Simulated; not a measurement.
# HO (doublet): PBE, BLYP, r2SCAN, B97M-V, PBE0, B3LYP, wB97M-V, B2PLYP over vertical spin and charge gaps, def2-QZVPP, part 2 of 3

Gaussian basis; def2-QZVPP, all electrons in the functionals, frozen cores in the correlation of double hybrids and RPA. Earlier steps stand in the parts before.

### 14 B97M-V, charge 0, doublet

Input file in.yaml:

```yaml
crystal:
  periodic: [false, false, false]
  atoms:
    - {symbol: O, position_ang: [0.000000, 0.000000, 0.000000]}
    - {symbol: H, position_ang: [0.000000, 0.000000, 0.973108]}
basis:
  gaussian: {orbitals: "def2-QZVPP.json"}
magnetization: {spin_polarized: true, initial_magnetization: 1}
hamiltonian: {xc: {name: B97M-V}}
```

Started as:

```bash
$ dft run in.yaml --threads 1 --pin off --events-out ev --progress --plain --max-ram 2393MiB
```

Output, cut to the lines that bear on the results:

```text
Functional definition: B97M-V
  name "B97M-V"
  cite "Mardirossian & Head-Gordon, J. Chem. Phys. 142, 074111 (2015) doi:10.1063/1.4907719"
  cite "Becke, J. Chem. Phys. 107, 8554 (1997) doi:10.1063/1.475007"
  cite "Vydrov & Van Voorhis, J. Chem. Phys. 133, 244103 (2010) doi:10.1063/1.3521275"
  # Of w^i u^j: cxij and so on, Table III.
[...]
  gx(w, u) = cx00 + cx01*u + cx02*u^2 + (cx10 + cx11*u)*w
[...]
  gos(w, u) = cos00 + cos01*u + cos03*u^3 + cos10*w + cos32*w^3*u^2
[...]
      + integral(e_c_pw_mod_opposite_spin*gos(b97_w_opposite, b97_u_opposite)) + vv10(b, c)
244 factors; their error is unknown
[...]
mean field -2061.18532654 eV, -75.7471636286 hartree, gradient 2.5e-5 eV, S^2 0.754059; 0 other end points of the search recorded, 0 dependent functions left out
reference -2061.18535229 eV, -75.7471645751 hartree; 5, 4 occupied and 82, 83 virtual orbitals, 244 factors
Total energy: -2061.18535229 eV, -75.7471645751 hartree
```

Run time: 1.7 s. Hardware: 1 thread of Arm Neoverse V2, shared host.

From the report: ⟨S²⟩ of the determinant 0.754 (pure doublet: 0.75).

### 15 B97M-V, charge 0, quartet

in.yaml: that of step 14 with these lines changed.

```diff
@@ -7,3 +7,3 @@
   gaussian: {orbitals: "def2-QZVPP.json"}
-magnetization: {spin_polarized: true, initial_magnetization: 1}
+magnetization: {spin_polarized: true, initial_magnetization: 3}
 hamiltonian: {xc: {name: B97M-V}}
```

Launched as before.

Output, cut to the lines that bear on the results:

```text
Functional definition: B97M-V
  name "B97M-V"
  cite "Mardirossian & Head-Gordon, J. Chem. Phys. 142, 074111 (2015) doi:10.1063/1.4907719"
  cite "Becke, J. Chem. Phys. 107, 8554 (1997) doi:10.1063/1.475007"
  cite "Vydrov & Van Voorhis, J. Chem. Phys. 133, 244103 (2010) doi:10.1063/1.3521275"
  # Of w^i u^j: cxij and so on, Table III.
[...]
  gx(w, u) = cx00 + cx01*u + cx02*u^2 + (cx10 + cx11*u)*w
[...]
  gos(w, u) = cos00 + cos01*u + cos03*u^3 + cos10*w + cos32*w^3*u^2
[...]
      + integral(e_c_pw_mod_opposite_spin*gos(b97_w_opposite, b97_u_opposite)) + vv10(b, c)
244 factors; their error is unknown
[...]
mean field -2053.40873108 eV, -75.4613790166 hartree, gradient 8.3e-5 eV, S^2 3.754341; 0 other end points of the search recorded, 0 dependent functions left out
reference -2053.40877065 eV, -75.4613804709 hartree; 6, 3 occupied and 81, 84 virtual orbitals, 244 factors
Total energy: -2053.40877065 eV, -75.4613804709 hartree
```

It took 1.6 s on 1 thread of Arm Neoverse V2, shared host.

From the report: ⟨S²⟩ of the determinant 3.754 (pure quartet: 3.75).

From charge 0, doublet: +750.3 kJ/mol.

### 16 B97M-V, charge 1, singlet

in.yaml: that of step 15 with these lines changed.

```diff
@@ -7,3 +7,4 @@
   gaussian: {orbitals: "def2-QZVPP.json"}
-magnetization: {spin_polarized: true, initial_magnetization: 3}
+total_charge: 1
+magnetization: {spin_polarized: true, initial_magnetization: 0}
 hamiltonian: {xc: {name: B97M-V}}
```

The command is unchanged.

Output, cut to the lines that bear on the results:

```text
Functional definition: B97M-V
  name "B97M-V"
  cite "Mardirossian & Head-Gordon, J. Chem. Phys. 142, 074111 (2015) doi:10.1063/1.4907719"
  cite "Becke, J. Chem. Phys. 107, 8554 (1997) doi:10.1063/1.475007"
  cite "Vydrov & Van Voorhis, J. Chem. Phys. 133, 244103 (2010) doi:10.1063/1.3521275"
  # Of w^i u^j: cxij and so on, Table III.
[...]
  gx(w, u) = cx00 + cx01*u + cx02*u^2 + (cx10 + cx11*u)*w
[...]
  gos(w, u) = cos00 + cos01*u + cos03*u^3 + cos10*w + cos32*w^3*u^2
[...]
      + integral(e_c_pw_mod_opposite_spin*gos(b97_w_opposite, b97_u_opposite)) + vv10(b, c)
244 factors; their error is unknown
[...]
mean field -2047.11815129 eV, -75.2302044734 hartree, gradient 8.7e-5 eV, S^2 1.004005; 4 other end points of the search recorded, 0 dependent functions left out
reference -2047.11817313 eV, -75.2302052762 hartree; 4, 4 occupied and 83, 83 virtual orbitals, 244 factors
Total energy: -2047.11817313 eV, -75.2302052762 hartree
```

It took 8 s on 1 thread of Arm Neoverse V2, shared host.

From the report: ⟨S²⟩ of the determinant 1.004 (pure singlet: 0.00). The determinant is far from a pure spin state, so its energy mixes those of several spin states (harmless only where they are near-degenerate, as at dissociation).

From charge 0, doublet: +1357.3 kJ/mol.

### 17 B97M-V, charge 1, triplet

in.yaml: that of step 16 with these lines changed.

```diff
@@ -8,3 +8,3 @@
 total_charge: 1
-magnetization: {spin_polarized: true, initial_magnetization: 0}
+magnetization: {spin_polarized: true, initial_magnetization: 2}
 hamiltonian: {xc: {name: B97M-V}}
```

The command is unchanged.

Output, cut to the lines that bear on the results:

```text
Functional definition: B97M-V
  name "B97M-V"
  cite "Mardirossian & Head-Gordon, J. Chem. Phys. 142, 074111 (2015) doi:10.1063/1.4907719"
  cite "Becke, J. Chem. Phys. 107, 8554 (1997) doi:10.1063/1.475007"
  cite "Vydrov & Van Voorhis, J. Chem. Phys. 133, 244103 (2010) doi:10.1063/1.3521275"
  # Of w^i u^j: cxij and so on, Table III.
[...]
  gx(w, u) = cx00 + cx01*u + cx02*u^2 + (cx10 + cx11*u)*w
[...]
  gos(w, u) = cos00 + cos01*u + cos03*u^3 + cos10*w + cos32*w^3*u^2
[...]
      + integral(e_c_pw_mod_opposite_spin*gos(b97_w_opposite, b97_u_opposite)) + vv10(b, c)
244 factors; their error is unknown
[...]
mean field -2047.99800601 eV, -75.2625385380 hartree, gradient 7.2e-5 eV, S^2 2.007233; 0 other end points of the search recorded, 0 dependent functions left out
reference -2047.99802850 eV, -75.2625393645 hartree; 5, 3 occupied and 82, 84 virtual orbitals, 244 factors
Total energy: -2047.99802850 eV, -75.2625393645 hartree
```

Run time: 1.6 s. Hardware: 1 thread of Arm Neoverse V2, shared host.

From the report: ⟨S²⟩ of the determinant 2.007 (pure triplet: 2.00).

From charge 0, doublet: +1272.4 kJ/mol.

### 18 PBE0, charge 0, doublet

Input file in.yaml:

```yaml
crystal:
  periodic: [false, false, false]
  atoms:
    - {symbol: O, position_ang: [0.000000, 0.000000, 0.000000]}
    - {symbol: H, position_ang: [0.000000, 0.000000, 0.973108]}
basis:
  gaussian: {orbitals: "def2-QZVPP.json"}
magnetization: {spin_polarized: true, initial_magnetization: 1}
hamiltonian: {xc: {name: PBE0}}
output: {orbitals: {seedname: orbitals}}
```

Launched as before.

Output, cut to the lines that bear on the results:

```text
Functional definition: PBE0
  name "PBE0"
  cite "Adamo & Barone, J. Chem. Phys. 110, 6158 (1999) doi:10.1063/1.478522"
  cite "Perdew, Burke & Ernzerhof, Phys. Rev. Lett. 77, 3865 (1996) doi:10.1103/PhysRevLett.77.3865"
  parent pbe
[...]
244 factors; their error is unknown
[...]
mean field -2059.67901440 eV, -75.6918076786 hartree, gradient 5.5e-6 eV, S^2 0.752815; 0 other end points of the search recorded, 0 dependent functions left out
reference -2059.67902793 eV, -75.6918081759 hartree; 5, 4 occupied and 82, 83 virtual orbitals, 244 factors
Total energy: -2059.67902793 eV, -75.6918081759 hartree
```

Wall time 0.51 s (1 thread of Arm Neoverse V2, shared host).

From the report: ⟨S²⟩ of the determinant 0.753 (pure doublet: 0.75).

### 19 PBE0, charge 0, quartet

in.yaml: that of step 18 with these lines changed.

```diff
@@ -7,3 +7,3 @@
   gaussian: {orbitals: "def2-QZVPP.json"}
-magnetization: {spin_polarized: true, initial_magnetization: 1}
+magnetization: {spin_polarized: true, initial_magnetization: 3}
 hamiltonian: {xc: {name: PBE0}}
```

Same command.

Output, cut to the lines that bear on the results:

```text
Functional definition: PBE0
  name "PBE0"
  cite "Adamo & Barone, J. Chem. Phys. 110, 6158 (1999) doi:10.1063/1.478522"
  cite "Perdew, Burke & Ernzerhof, Phys. Rev. Lett. 77, 3865 (1996) doi:10.1103/PhysRevLett.77.3865"
  parent pbe
[...]
244 factors; their error is unknown
[...]
mean field -2052.08539373 eV, -75.4127472662 hartree, gradient 3.5e-5 eV, S^2 3.753192; 0 other end points of the search recorded, 0 dependent functions left out
reference -2052.08541192 eV, -75.4127479345 hartree; 6, 3 occupied and 81, 84 virtual orbitals, 244 factors
Total energy: -2052.08541192 eV, -75.4127479345 hartree
```

It took 0.54 s on 1 thread of Arm Neoverse V2, shared host.

From the report: ⟨S²⟩ of the determinant 3.753 (pure quartet: 3.75).

From charge 0, doublet: +732.7 kJ/mol.

### 20 PBE0, charge 1, singlet

in.yaml: that of step 19 with these lines changed.

```diff
@@ -7,3 +7,4 @@
   gaussian: {orbitals: "def2-QZVPP.json"}
-magnetization: {spin_polarized: true, initial_magnetization: 3}
+total_charge: 1
+magnetization: {spin_polarized: true, initial_magnetization: 0}
 hamiltonian: {xc: {name: PBE0}}
```

The command is unchanged.

Output, cut to the lines that bear on the results:

```text
Functional definition: PBE0
  name "PBE0"
  cite "Adamo & Barone, J. Chem. Phys. 110, 6158 (1999) doi:10.1063/1.478522"
  cite "Perdew, Burke & Ernzerhof, Phys. Rev. Lett. 77, 3865 (1996) doi:10.1103/PhysRevLett.77.3865"
  parent pbe
[...]
244 factors; their error is unknown
[...]
mean field -2045.78527500 eV, -75.1812221732 hartree, gradient 1.4e-5 eV, S^2 1.003625; 4 other end points of the search recorded, 0 dependent functions left out
reference -2045.78528566 eV, -75.1812225648 hartree; 4, 4 occupied and 83, 83 virtual orbitals, 244 factors
Total energy: -2045.78528566 eV, -75.1812225648 hartree
```

Run time: 1.2 s. Hardware: 1 thread of Arm Neoverse V2, shared host.

From the report: ⟨S²⟩ of the determinant 1.004 (pure singlet: 0.00). The determinant is far from a pure spin state, so its energy mixes those of several spin states (harmless only where they are near-degenerate, as at dissociation).

From charge 0, doublet: +1340.5 kJ/mol.

### 21 PBE0, charge 1, triplet

in.yaml: that of step 20 with these lines changed.

```diff
@@ -8,3 +8,3 @@
 total_charge: 1
-magnetization: {spin_polarized: true, initial_magnetization: 0}
+magnetization: {spin_polarized: true, initial_magnetization: 2}
 hamiltonian: {xc: {name: PBE0}}
```

Launched as before.

Output, cut to the lines that bear on the results:

```text
Functional definition: PBE0
  name "PBE0"
  cite "Adamo & Barone, J. Chem. Phys. 110, 6158 (1999) doi:10.1063/1.478522"
  cite "Perdew, Burke & Ernzerhof, Phys. Rev. Lett. 77, 3865 (1996) doi:10.1103/PhysRevLett.77.3865"
  parent pbe
[...]
244 factors; their error is unknown
[...]
mean field -2046.60897095 eV, -75.2114924411 hartree, gradient 2.8e-6 eV, S^2 2.005000; 0 other end points of the search recorded, 0 dependent functions left out
reference -2046.60898216 eV, -75.2114928530 hartree; 5, 3 occupied and 82, 84 virtual orbitals, 244 factors
Total energy: -2046.60898216 eV, -75.2114928530 hartree
```

It took 0.54 s on 1 thread of Arm Neoverse V2, shared host.

From the report: ⟨S²⟩ of the determinant 2.005 (pure triplet: 2.00).

From charge 0, doublet: +1261.1 kJ/mol.

### 22 B3LYP, charge 0, doublet

Input file in.yaml:

```yaml
crystal:
  periodic: [false, false, false]
  atoms:
    - {symbol: O, position_ang: [0.000000, 0.000000, 0.000000]}
    - {symbol: H, position_ang: [0.000000, 0.000000, 0.973108]}
basis:
  gaussian: {orbitals: "def2-QZVPP.json"}
magnetization: {spin_polarized: true, initial_magnetization: 1}
hamiltonian: {xc: {name: B3LYP}}
```

The command is unchanged.

Output, cut to the lines that bear on the results:

```text
Functional definition: B3LYP
  name "B3LYP"
  cite "Stephens, Devlin, Chabalowski & Frisch, J. Phys. Chem. 98, 11623 (1994) doi:10.1021/j100096a001"
  cite "Becke, Phys. Rev. A 38, 3098 (1988) doi:10.1103/PhysRevA.38.3098"
  cite "Lee, Yang & Parr, Phys. Rev. B 37, 785 (1988) doi:10.1103/PhysRevB.37.785"
  cite "Vosko, Wilk & Nusair, Can. J. Phys. 58, 1200 (1980) doi:10.1139/p80-159"
[...]
244 factors; their error is unknown
[...]
mean field -2061.94142810 eV, -75.7749498486 hartree, gradient 3.3e-5 eV, S^2 0.752536; 0 other end points of the search recorded, 0 dependent functions left out
reference -2061.94155821 eV, -75.7749546300 hartree; 5, 4 occupied and 82, 83 virtual orbitals, 244 factors
Total energy: -2061.94155821 eV, -75.7749546300 hartree
```

Wall time 0.54 s (1 thread of Arm Neoverse V2, shared host).

From the report: ⟨S²⟩ of the determinant 0.753 (pure doublet: 0.75).

### 23 B3LYP, charge 0, quartet

in.yaml: that of step 22 with these lines changed.

```diff
@@ -7,3 +7,3 @@
   gaussian: {orbitals: "def2-QZVPP.json"}
-magnetization: {spin_polarized: true, initial_magnetization: 1}
+magnetization: {spin_polarized: true, initial_magnetization: 3}
 hamiltonian: {xc: {name: B3LYP}}
```

Same command.

Output, cut to the lines that bear on the results:

```text
Functional definition: B3LYP
  name "B3LYP"
  cite "Stephens, Devlin, Chabalowski & Frisch, J. Phys. Chem. 98, 11623 (1994) doi:10.1021/j100096a001"
  cite "Becke, Phys. Rev. A 38, 3098 (1988) doi:10.1103/PhysRevA.38.3098"
  cite "Lee, Yang & Parr, Phys. Rev. B 37, 785 (1988) doi:10.1103/PhysRevB.37.785"
  cite "Vosko, Wilk & Nusair, Can. J. Phys. 58, 1200 (1980) doi:10.1139/p80-159"
[...]
244 factors; their error is unknown
[...]
mean field -2054.17995203 eV, -75.4897208637 hartree, gradient 2.8e-5 eV, S^2 3.752868; 0 other end points of the search recorded, 0 dependent functions left out
reference -2054.18010168 eV, -75.4897263635 hartree; 6, 3 occupied and 81, 84 virtual orbitals, 244 factors
Total energy: -2054.18010168 eV, -75.4897263635 hartree
```

It took 0.54 s on 1 thread of Arm Neoverse V2, shared host.

From the report: ⟨S²⟩ of the determinant 3.753 (pure quartet: 3.75).

From charge 0, doublet: +748.9 kJ/mol.

### 24 B3LYP, charge 1, singlet

in.yaml: that of step 23 with these lines changed.

```diff
@@ -7,3 +7,4 @@
   gaussian: {orbitals: "def2-QZVPP.json"}
-magnetization: {spin_polarized: true, initial_magnetization: 3}
+total_charge: 1
+magnetization: {spin_polarized: true, initial_magnetization: 0}
 hamiltonian: {xc: {name: B3LYP}}
```

Same command.

Output, cut to the lines that bear on the results:

```text
Functional definition: B3LYP
  name "B3LYP"
  cite "Stephens, Devlin, Chabalowski & Frisch, J. Phys. Chem. 98, 11623 (1994) doi:10.1021/j100096a001"
  cite "Becke, Phys. Rev. A 38, 3098 (1988) doi:10.1103/PhysRevA.38.3098"
  cite "Lee, Yang & Parr, Phys. Rev. B 37, 785 (1988) doi:10.1103/PhysRevB.37.785"
  cite "Vosko, Wilk & Nusair, Can. J. Phys. 58, 1200 (1980) doi:10.1139/p80-159"
[...]
244 factors; their error is unknown
[...]
mean field -2047.85161157 eV, -75.2571586414 hartree, gradient 1.4e-5 eV, S^2 1.002881; 4 other end points of the search recorded, 0 dependent functions left out
reference -2047.85170805 eV, -75.2571621870 hartree; 4, 4 occupied and 83, 83 virtual orbitals, 244 factors
Total energy: -2047.85170805 eV, -75.2571621870 hartree
```

Wall time 1.6 s (1 thread of Arm Neoverse V2, shared host).

From the report: ⟨S²⟩ of the determinant 1.003 (pure singlet: 0.00). The determinant is far from a pure spin state, so its energy mixes those of several spin states (harmless only where they are near-degenerate, as at dissociation).

From charge 0, doublet: +1359.5 kJ/mol.

### 25 B3LYP, charge 1, triplet

in.yaml: that of step 24 with these lines changed.

```diff
@@ -8,3 +8,3 @@
 total_charge: 1
-magnetization: {spin_polarized: true, initial_magnetization: 0}
+magnetization: {spin_polarized: true, initial_magnetization: 2}
 hamiltonian: {xc: {name: B3LYP}}
```

Same command.

Output, cut to the lines that bear on the results:

```text
Functional definition: B3LYP
  name "B3LYP"
  cite "Stephens, Devlin, Chabalowski & Frisch, J. Phys. Chem. 98, 11623 (1994) doi:10.1021/j100096a001"
  cite "Becke, Phys. Rev. A 38, 3098 (1988) doi:10.1103/PhysRevA.38.3098"
  cite "Lee, Yang & Parr, Phys. Rev. B 37, 785 (1988) doi:10.1103/PhysRevB.37.785"
  cite "Vosko, Wilk & Nusair, Can. J. Phys. 58, 1200 (1980) doi:10.1139/p80-159"
[...]
244 factors; their error is unknown
[...]
mean field -2048.62530780 eV, -75.2855914535 hartree, gradient 3.3e-5 eV, S^2 2.004510; 0 other end points of the search recorded, 0 dependent functions left out
reference -2048.62540424 eV, -75.2855949975 hartree; 5, 3 occupied and 82, 84 virtual orbitals, 244 factors
Total energy: -2048.62540424 eV, -75.2855949975 hartree
```

Wall time 0.63 s (1 thread of Arm Neoverse V2, shared host).

From the report: ⟨S²⟩ of the determinant 2.005 (pure triplet: 2.00).

From charge 0, doublet: +1284.8 kJ/mol.

(Continued in part 3 of 3.)
